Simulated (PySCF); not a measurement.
**1-Chloro-1,1-Difluoroethane (C₂H₃ClF₂): electronic excitations at several levels of theory**

How much do the electronic excitations of 1-Chloro-1,1-Difluoroethane (C₂H₃ClF₂) (`CC(F)(F)Cl`) depend on the level of theory, and what does each level cost?

Programs: PySCF 2.14.0, with density-fitted response routines of our own. Each step states its level of theory. These are calculated values for one molecule in the gas phase, unless marked as measured. Atoms are numbered from 0 throughout.

**Experimental background.**

NIST CCCBDB Release 22 (SRD 101), experimental dipoles reports, for the gas: dipole moment 2.14 D.

How close the calculation comes is told below.

## 1. The molecule as given

8 atoms, charge 0, multiplicity 1; geometry from: MMFF94s.

Bonds of the start (Å): C0–C1 1.51, C1–F2 1.36, C1–F3 1.36, C1–Cl4 1.77, C0–H5 1.09, C0–H6 1.09, C0–H7 1.10.

## 2. Relaxing the molecule at PBE0-D3(BJ)/def2-SVP

The job: settings as JSON, then the geometry in Å.

```
{"job": {"xc": "PBE0", "basis": "def2-SVP", "d3": "d3bj", "grid": 1, "kind": "geom"}, "charge": 0, "multiplicity": 1}
C     -0.779951    -0.193358    -0.025441
C      0.675874     0.200533     0.073345
F      1.185701    -0.246575     1.248219
F      0.777268     1.553143     0.091313
Cl     1.616638    -0.451994    -1.273871
H     -0.902420    -1.280560     0.007093
H     -1.237186     0.194551    -0.941152
H     -1.335924     0.224260     0.820494
```

What it wrote:

```text
step   0  E = -737.12700420  max force = 0.016435
step   1  E = -737.12732888  max force = 0.008701
step   2  E = -737.12789822  max force = 0.003013
step   3  E = -737.12808072  max force = 0.001475
step   4  E = -737.12830369  max force = 0.001875
step   5  E = -737.12838965  max force = 0.002103
step   6  E = -737.12842799  max force = 0.001071
step   7  E = -737.12843026  max force = 0.000280
optimisation converged
```

Run time: 13 s. Hardware: 1 thread, shared host.

Relaxation path:

```tsv
step	energy from step 0 (eV)	largest force component (eV/Å)
0	0.0000	0.8451
1	-0.0088	0.4474
2	-0.0243	0.1549
3	-0.0293	0.0758
4	-0.0354	0.0964
5	-0.0377	0.1081
6	-0.0387	0.0551
7	-0.0388	0.0144
```

Distances of close pairs at the start and the end, largest changes first:

```tsv
bond	before (Å)	after (Å)	change (Å)
C1–Cl4	1.768	1.788	+0.020
C1–F3	1.357	1.338	-0.019
C1–F2	1.357	1.339	-0.018
C0–C1	1.511	1.501	-0.010
C0–H7	1.095	1.099	+0.004
C0–H6	1.095	1.097	+0.002
C0–H5	1.095	1.097	+0.002
```

The next job starts from the end point, and lists it.

```tsv
at the end point	value
point group (found at 0.08 Å tolerance)	Cs
rotational constants (GHz, main isotopes)	5.280, 3.242, 3.154
dipole moment (D)	2.10
```

## 3. TDDFT and polarisability: PBE0/def2-SVP

The job: settings as JSON, then the geometry in Å.

```
{"job": {"kind": "uv", "xc": "PBE0", "basis": "def2-SVP"}, "charge": 0, "multiplicity": 1}
C     -0.701620    -0.371525     0.193289
C      0.559815     0.379710    -0.118742
F      1.190791     0.746137     1.003701
F      0.292925     1.496372    -0.805127
Cl     1.690582    -0.607036    -1.089881
H     -0.466932    -1.274849     0.769169
H     -1.208547    -0.651646    -0.738179
H     -1.357016     0.282831     0.785776
```

Level: TDDFT PBE0/def2-SVP, vertical, gas phase, core orbitals frozen in the response.

What it wrote:

```text
coarse grid: 7832 points
cycle   1  E = -736.9233617695  dE =  5.993e-01  |g| = 7.862e-01  |ddm| = 2.752e+00
cycle   2  E = -736.7911530202  dE =  1.322e-01  |g| = 1.187e+00  |ddm| = 1.426e+00
cycle   3  E = -737.0412695784  dE = -2.501e-01  |g| = 5.898e-02  |ddm| = 8.734e-01
cycle   4  E = -737.0419445783  dE = -6.750e-04  |g| = 2.670e-02  |ddm| = 7.320e-02
cycle   5  E = -737.0421183975  dE = -1.738e-04  |g| = 3.862e-03  |ddm| = 2.565e-02
cycle   6  E = -737.0421219089  dE = -3.511e-06  |g| = 6.573e-04  |ddm| = 4.856e-03
final grid: 73488 points
cycle   7  E = -737.1239033008  dE = -1.846e-05  |g| = 6.282e-03  |ddm| = 1.460e-02
cycle   8  E = -737.1238978521  dE =  5.449e-06  |g| = 8.489e-03  |ddm| = 1.104e-02
cycle   9  E = -737.1239114757  dE = -1.362e-05  |g| = 6.277e-04  |ddm| = 6.090e-03
cycle  10  E = -737.1239115564  dE = -8.070e-08  |g| = 1.354e-04  |ddm| = 6.789e-04
cycle  11  E = -737.1239115603  dE = -3.865e-09  |g| = 3.437e-05  |ddm| = 1.430e-04
cycle  12  E = -737.1239115605  dE = -2.534e-10  |g| = 7.698e-06  |ddm| = 3.826e-05
converged SCF energy = -737.1239115605

Static polarisability (au): isotropic 31.012, principal 26.483 27.632 38.920

Singlet excitations
state   eV       nm        f      main configurations
  1   8.3548    148.4   0.00669   H->L 0.99
  2   8.3962    147.7   0.00004   H-1->L 0.99
  3  10.0755    123.1   0.05742   H-2->L 0.65, H->L+1 0.25
  4  10.2201    121.3   0.07708   H->L+1 0.72, H-2->L 0.19
  5  10.2806    120.6   0.00048   H-1->L+1 0.99
  6  10.6828    116.1   0.00126   H->L+2 0.96
  7  10.8411    114.4   0.00728   H-1->L+2 0.86, H-4->L 0.09
  8  10.8889    113.9   0.00260   H-3->L 0.97
  9  11.3025    109.7   0.03124   H-2->L+1 0.90
 10  11.3156    109.6   0.00310   H->L+3 0.44, H-4->L 0.41

Triplet excitations (Tamm-Dancoff, eV): 7.3973 7.4683 8.6040 10.0322
```

Run time: 3.9 s. Hardware: 1 thread, shared host.

The orbitals next to the gap, with their largest atomic shares:

```tsv
orbital	eV	atoms
HOMO−3	-11.51	F2 28 %, F3 27 %, C0 24 %
HOMO−2	-10.36	Cl4 27 %, F2 21 %, F3 21 %
HOMO−1	-9.18	Cl4 90 %
HOMO	-9.11	Cl4 89 %
LUMO	1.10	C1 43 %, Cl4 41 %, H7 4 %
LUMO+1	2.18	H7 29 %, H6 25 %, H5 24 %
LUMO+2	2.98	H5 26 %, H6 26 %, C1 21 %
```

With each of the 10 states as a Gaussian band of 0.4 eV half-width at 1/e, the curve within the window shown has maxima at 149 nm (ε 270), 122 nm (ε 5,300), 110 nm (ε 1,500) L/(mol cm). Beyond the last state computed it falls off for lack of states. The curve at chosen wavelengths:

```tsv
nm	ε (L/mol/cm)
107	768
109	1373
111	1505
113	1236
115	1187
118	2646
120	4352
122	5309
124	4730
126	3140
128	1592
130	631
132	200
135	28
137	16
139	34
141	75
143	137
145	206
147	258
149	272
152	220
154	161
156	103
158	59
160	30
```

Further results of this job:

```tsv
property	computed	measured
dipole moment (D)	2.10	2.14
polarisability (Å³)	4.60	–
HOMO–LUMO gap (eV)	10.21	–
−ε(HOMO) (eV)	9.11	–
```

Measured: gas; NIST CCCBDB Release 22 (SRD 101), experimental dipoles.

## 4. Excited states and response: PBE0/def2-TZVP

The job, as its differences from that of step 3:

```diff
@@ -1,2 +1,2 @@
-{"job": {"kind": "uv", "xc": "PBE0", "basis": "def2-SVP"}, "charge": 0, "multiplicity": 1}
+{"job": {"kind": "uv", "xc": "PBE0", "basis": "def2-TZVP"}, "charge": 0, "multiplicity": 1}
 C     -0.701620    -0.371525     0.193289
```

Level: TDDFT PBE0/def2-TZVP, vertical, gas phase, core orbitals frozen in the response.

What it wrote:

```text
coarse grid: 7832 points
cycle   1  E = -737.5016397907  dE =  6.319e-01  |g| = 7.764e-01  |ddm| = 2.115e+00
cycle   2  E = -737.3741150477  dE =  1.275e-01  |g| = 1.207e+00  |ddm| = 8.735e-01
cycle   3  E = -737.6075969506  dE = -2.335e-01  |g| = 6.991e-02  |ddm| = 5.238e-01
cycle   4  E = -737.6084739522  dE = -8.770e-04  |g| = 3.368e-02  |ddm| = 6.836e-02
cycle   5  E = -737.6087280023  dE = -2.541e-04  |g| = 4.221e-03  |ddm| = 2.165e-02
cycle   6  E = -737.6087319083  dE = -3.906e-06  |g| = 1.369e-03  |ddm| = 4.497e-03
final grid: 73488 points
cycle   7  E = -737.6127394988  dE = -5.709e-05  |g| = 5.931e-03  |ddm| = 3.061e-02
cycle   8  E = -737.6127359508  dE =  3.548e-06  |g| = 7.377e-03  |ddm| = 7.412e-03
cycle   9  E = -737.6127464360  dE = -1.049e-05  |g| = 9.888e-04  |ddm| = 4.009e-03
cycle  10  E = -737.6127465706  dE = -1.346e-07  |g| = 2.503e-04  |ddm| = 6.014e-04
cycle  11  E = -737.6127465821  dE = -1.144e-08  |g| = 5.244e-05  |ddm| = 1.528e-04
cycle  12  E = -737.6127465826  dE = -5.414e-10  |g| = 1.001e-05  |ddm| = 3.947e-05
converged SCF energy = -737.6127465826

Static polarisability (au): isotropic 38.180, principal 33.630 34.754 46.156

Singlet excitations
state   eV       nm        f      main configurations
  1   7.8419    158.1   0.00616   H->L 0.98
  2   7.9082    156.8   0.00023   H-1->L 0.99
  3   9.5467    129.9   0.06786   H-2->L 0.65, H->L+1 0.28
  4   9.6310    128.7   0.08784   H->L+1 0.70, H-2->L 0.24
  5   9.7034    127.8   0.00737   H-1->L+1 0.98
  6  10.4022    119.2   0.00110   H->L+2 0.91
  7  10.4817    118.3   0.00188   H-3->L 0.96
  8  10.5530    117.5   0.00223   H-1->L+2 0.73, H-4->L 0.18
  9  10.7023    115.8   0.04702   H-2->L+1 0.98
 10  10.8024    114.8   0.01703   H-4->L 0.55, H->L+3 0.30

Triplet excitations (Tamm-Dancoff, eV): 6.9039 6.9654 8.1754 9.4729
```

Run time: 10 s. Hardware: 1 thread, shared host.

In short: HOMO -9.28 eV, LUMO 0.47 eV; lowest singlet 7.84 eV.

## 5. Excited states and response: PBE0/aug-cc-pVDZ

The job, as its differences from that of step 4:

```diff
@@ -1,2 +1,2 @@
-{"job": {"kind": "uv", "xc": "PBE0", "basis": "def2-TZVP"}, "charge": 0, "multiplicity": 1}
+{"job": {"kind": "uv", "xc": "PBE0", "basis": "aug-cc-pVDZ"}, "charge": 0, "multiplicity": 1}
 C     -0.701620    -0.371525     0.193289
```

Level: TDDFT PBE0/aug-cc-pVDZ, vertical, gas phase, core orbitals frozen in the response.

What it wrote:

```text
coarse grid: 7832 points
cycle   1  E = -737.4108933746  dE =  6.567e-01  |g| = 7.223e-01  |ddm| = 5.113e+00
cycle   2  E = -737.2971294892  dE =  1.138e-01  |g| = 1.103e+00  |ddm| = 2.502e+00
cycle   3  E = -737.5113882233  dE = -2.143e-01  |g| = 6.404e-02  |ddm| = 1.481e+00
cycle   4  E = -737.5122327776  dE = -8.446e-04  |g| = 2.557e-02  |ddm| = 1.530e-01
cycle   5  E = -737.5123867455  dE = -1.540e-04  |g| = 4.058e-03  |ddm| = 4.796e-02
cycle   6  E = -737.5123907187  dE = -3.973e-06  |g| = 9.902e-04  |ddm| = 8.172e-03
final grid: 73488 points
cycle   7  E = -737.5237418970  dE = -2.205e-05  |g| = 6.899e-03  |ddm| = 7.046e-02
cycle   8  E = -737.5237343570  dE =  7.540e-06  |g| = 9.680e-03  |ddm| = 2.329e-02
cycle   9  E = -737.5237514658  dE = -1.711e-05  |g| = 7.069e-04  |ddm| = 1.238e-02
cycle  10  E = -737.5237515687  dE = -1.029e-07  |g| = 1.656e-04  |ddm| = 1.336e-03
cycle  11  E = -737.5237515743  dE = -5.609e-09  |g| = 3.911e-05  |ddm| = 3.326e-04
cycle  12  E = -737.5237515746  dE = -3.241e-10  |g| = 1.096e-05  |ddm| = 7.608e-05
converged SCF energy = -737.5237515746

Static polarisability (au): isotropic 42.321, principal 37.857 39.476 49.630

Singlet excitations
state   eV       nm        f      main configurations
  1   7.7355    160.3   0.00805   H->L+1 0.91
  2   7.8048    158.9   0.00033   H-1->L+1 0.90
  3   8.3103    149.2   0.03708   H->L 0.89
  4   8.3918    147.7   0.02106   H-1->L 0.88
  5   9.1933    134.9   0.02109   H->L+2 0.74, H->L+4 0.17
  6   9.2473    134.1   0.00175   H->L+3 0.98
  7   9.2853    133.5   0.02762   H-1->L+2 0.73, H-1->L+4 0.18
  8   9.3289    132.9   0.06297   H-1->L+3 0.77, H-2->L+1 0.17
  9   9.3886    132.1   0.08079   H-2->L+1 0.31, H->L+4 0.30, H-1->L+3 0.15
 10   9.4820    130.8   0.04962   H-2->L 0.61, H->L+4 0.23

Triplet excitations (Tamm-Dancoff, eV): 6.9258 6.9838 8.1769 8.2171
```

Wall time 8.1 s (1 thread, shared host).

This run: HOMO -9.33 eV, LUMO -0.07 eV; lowest singlet 7.74 eV.

## 6. Excited states and response: PBE0/def2-TZVPD

The job, as its differences from that of step 5:

```diff
@@ -1,2 +1,2 @@
-{"job": {"kind": "uv", "xc": "PBE0", "basis": "aug-cc-pVDZ"}, "charge": 0, "multiplicity": 1}
+{"job": {"kind": "uv", "xc": "PBE0", "basis": "def2-TZVPD"}, "charge": 0, "multiplicity": 1}
 C     -0.701620    -0.371525     0.193289
```

Method: TDDFT PBE0/def2-TZVPD, vertical, gas phase, core orbitals frozen in the response.

What it wrote:

```text
coarse grid: 7832 points
cycle   1  E = -737.5035724966  dE =  6.351e-01  |g| = 7.764e-01  |ddm| = 2.252e+00
cycle   2  E = -737.3754376901  dE =  1.281e-01  |g| = 1.209e+00  |ddm| = 1.088e+00
cycle   3  E = -737.6095414855  dE = -2.341e-01  |g| = 7.028e-02  |ddm| = 6.120e-01
cycle   4  E = -737.6104248620  dE = -8.834e-04  |g| = 3.398e-02  |ddm| = 8.126e-02
cycle   5  E = -737.6106824749  dE = -2.576e-04  |g| = 4.150e-03  |ddm| = 2.755e-02
cycle   6  E = -737.6106862142  dE = -3.739e-06  |g| = 1.436e-03  |ddm| = 5.490e-03
final grid: 73488 points
cycle   7  E = -737.6147025599  dE = -5.910e-05  |g| = 5.995e-03  |ddm| = 1.172e-01
cycle   8  E = -737.6146989480  dE =  3.612e-06  |g| = 7.472e-03  |ddm| = 1.041e-02
cycle   9  E = -737.6147096146  dE = -1.067e-05  |g| = 9.961e-04  |ddm| = 4.944e-03
cycle  10  E = -737.6147097507  dE = -1.361e-07  |g| = 2.547e-04  |ddm| = 7.488e-04
cycle  11  E = -737.6147097625  dE = -1.179e-08  |g| = 5.286e-05  |ddm| = 1.822e-04
cycle  12  E = -737.6147097630  dE = -5.489e-10  |g| = 1.079e-05  |ddm| = 5.738e-05
converged SCF energy = -737.6147097630

Static polarisability (au): isotropic 43.021, principal 38.645 40.256 50.163

Singlet excitations
state   eV       nm        f      main configurations
  1   7.6101    162.9   0.00662   H->L 0.89
  2   7.6860    161.3   0.00015   H-1->L 0.90
  3   8.5184    145.5   0.04863   H->L+1 0.88, H->L 0.08
  4   8.6003    144.2   0.03318   H-1->L+1 0.87
  5   9.2789    133.6   0.10772   H-2->L 0.64, H->L+2 0.16
  6   9.3856    132.1   0.06863   H->L+2 0.76, H-2->L 0.14
  7   9.4567    131.1   0.02404   H-1->L+2 0.92
  8   9.5644    129.6   0.00076   H->L+4 0.93
  9   9.6258    128.8   0.00222   H->L+3 0.54, H-1->L+4 0.40
 10   9.7049    127.8   0.05274   H-2->L+1 0.89

Triplet excitations (Tamm-Dancoff, eV): 6.7526 6.8123 8.0414 8.3919
```

Wall time 16 s (1 thread, shared host).

This run: HOMO -9.33 eV, LUMO 0.09 eV; lowest singlet 7.61 eV.

## 7. Ultraviolet spectrum: PBE0/6-31+G*

The job, as its differences from that of step 6:

```diff
@@ -1,2 +1,2 @@
-{"job": {"kind": "uv", "xc": "PBE0", "basis": "def2-TZVPD"}, "charge": 0, "multiplicity": 1}
+{"job": {"kind": "uv", "xc": "PBE0", "basis": "6-31+G*"}, "charge": 0, "multiplicity": 1}
 C     -0.701620    -0.371525     0.193289
```

With the program's defaults for keys left out, this is: TDDFT PBE0/6-31+G*, vertical, gas phase, core orbitals frozen in the response.

What it wrote:

```text
coarse grid: 7832 points
cycle   1  E = -737.3849469554  dE =  6.477e-01  |g| = 7.096e-01  |ddm| = 2.589e+00
cycle   2  E = -737.2800505673  dE =  1.049e-01  |g| = 1.071e+00  |ddm| = 1.334e+00
cycle   3  E = -737.4850404131  dE = -2.050e-01  |g| = 6.026e-02  |ddm| = 8.022e-01
cycle   4  E = -737.4857660701  dE = -7.257e-04  |g| = 2.544e-02  |ddm| = 7.488e-02
cycle   5  E = -737.4859138845  dE = -1.478e-04  |g| = 4.025e-03  |ddm| = 2.599e-02
cycle   6  E = -737.4859174354  dE = -3.551e-06  |g| = 1.186e-03  |ddm| = 7.776e-03
final grid: 73488 points
cycle   7  E = -737.4704151150  dE = -1.589e-05  |g| = 7.611e-03  |ddm| = 2.092e-02
cycle   8  E = -737.4704055724  dE =  9.543e-06  |g| = 1.088e-02  |ddm| = 1.263e-02
cycle   9  E = -737.4704262419  dE = -2.067e-05  |g| = 6.187e-04  |ddm| = 7.207e-03
cycle  10  E = -737.4704263278  dE = -8.587e-08  |g| = 1.395e-04  |ddm| = 6.770e-04
cycle  11  E = -737.4704263317  dE = -3.893e-09  |g| = 3.878e-05  |ddm| = 1.635e-04
cycle  12  E = -737.4704263320  dE = -3.165e-10  |g| = 1.018e-05  |ddm| = 5.857e-05
converged SCF energy = -737.4704263320

Static polarisability (au): isotropic 37.499, principal 33.025 33.934 45.538

Singlet excitations
state   eV       nm        f      main configurations
  1   7.7515    159.9   0.00538   H->L 0.94
  2   7.8067    158.8   0.00000   H-1->L 0.94
  3   8.7261    142.1   0.05990   H->L+1 0.89
  4   8.8021    140.9   0.03319   H-1->L+1 0.87, H-1->L+2 0.08
  5   9.4242    131.6   0.11428   H-2->L 0.65, H->L+2 0.21
  6   9.5180    130.3   0.09635   H->L+2 0.68, H-2->L 0.19
  7   9.5846    129.4   0.02723   H-1->L+2 0.89, H-1->L+1 0.08
  8   9.8383    126.0   0.00282   H->L+4 0.94
  9   9.9097    125.1   0.00018   H->L+3 0.77, H-1->L+4 0.14
 10   9.9239    124.9   0.05277   H-2->L+1 0.87

Triplet excitations (Tamm-Dancoff, eV): 6.8900 6.9542 8.1750 8.5850
```

Wall time 5.7 s (1 thread, shared host).

Key values: HOMO -9.36 eV, LUMO 0.15 eV; lowest singlet 7.75 eV.

## 8. Run by run: electronic excitations

Excitations and ground-state properties, with basis size and wall time:

```tsv
run	lowest singlet (eV)	brightest (eV)	f	gap (eV)	α (Å³)	μ (D)	functions	time
PBE0/def2-SVP	8.35	10.22	0.077	10.21	4.60	2.10	89	3.9 s
PBE0/def2-TZVP	7.84	9.63	0.088	9.75	5.66	2.15	179	10 s
PBE0/aug-cc-pVDZ	7.74	9.39	0.081	9.26	6.27	2.19	146	8.1 s
PBE0/def2-TZVPD	7.61	9.28	0.108	9.41	6.38	2.17	227	16 s
PBE0/6-31+G*	7.75	9.42	0.114	9.51	5.56	2.27	100	5.7 s
```

Measured dipole: 2.14 D (gas; NIST CCCBDB Release 22 (SRD 101), experimental dipoles).

## 9. What came out

```
                                quantity                         value
                             point group                            Cs
    rotational constants (main isotopes)          5.28, 3.24, 3.15 GHz
          lowest singlet (PBE0/def2-SVP)   8.35 eV (148 nm), f = 0.007
brightest single state of those computed  state 4, 10.22 eV, f = 0.077
                          lowest triplet                       7.40 eV
             range of the lowest singlet               7.61 to 8.35 eV
```

**Reading.** Single values in the summary come from the first run of each kind that ended normally (PBE0/def2-SVP), which need not be the best level. Over 7 steps the energy fell by 0.039 eV; of the close pairs, C1–Cl4 changed most, 1.768 to 1.788 Å. No frequency check was run at this level, so the end point may be a saddle. The first singlet state (HOMO→LUMO 0.99) lies at 8.35 eV and is weak; of the 10 states computed, the strongest absorption comes from state 4 at 10.22 eV. The lowest triplet lies 0.96 eV below the lowest singlet (triplets in Tamm-Dancoff, singlets in full TDDFT). States above −ε(HOMO) lie where TDDFT describes them poorly and they hang on the basis; the brightest is among them. The basis of PBE0/def2-SVP has no diffuse functions, so Rydberg states are missing and the high states are unreliable. The dipole moment, 2.10 D, compares with 2.14 D measured (one conformer here). The lowest singlet runs from 7.61 eV (PBE0/def2-TZVPD) to 8.35 eV (PBE0/def2-SVP), while the orbital gap spans 9.26 to 10.21 eV. The lowest state need not be the same one in every run. For the measured dipole, PBE0/def2-TZVP misses least (0.01 D, 10 s) and PBE0/6-31+G* most (0.13 D, 5.7 s); the quickest, PBE0/def2-SVP, misses by 0.04 D in 3.9 s. One molecule ranks no method: errors cancel, and vibration and temperature are missing from all runs.
